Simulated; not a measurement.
fcc Ag, treated with PBE (plane waves, PAW).

Numerical settings: plane-wave cutoff 520 eV, 28×28×28 k mesh, Fermi–Dirac smearing of the program's default width, no spin polarisation, scalar-relativistic PAW data made under PBE.

Computed at the level's own relaxed cell.

```
Ag
1.0
    0.00000     2.07381     2.07381
    2.07381     0.00000     2.07381
    2.07381     2.07381     0.00000
Ag
1
Direct
  0.00000   0.00000   0.00000
```

Q: Give the elastic tensor (Voigt notation, GPa, ions relaxed, in the Cartesian axes of the cell as printed).

A: 
```
  111.1    81.0    81.0     0.0     0.0     0.0
   81.0   111.1    81.0     0.0     0.0     0.0
   81.0    81.0   111.1     0.0     0.0     0.0
    0.0     0.0     0.0    42.2     0.0     0.0
    0.0     0.0     0.0     0.0    42.2     0.0
    0.0     0.0     0.0     0.0     0.0    42.2
```

Measured, for comparison: elastic constant C11 131 GPa, elastic constant C12 97.3 GPa, elastic constant C44 51.1 GPa (0 K, low-temperature values given for 0 K; zero-point effects included; as tabulated in Li et al. (2021), arXiv:2102.01972). Computed less measured: elastic constant C11 -15 %, elastic constant C12 -17 %, elastic constant C44 -17 %.
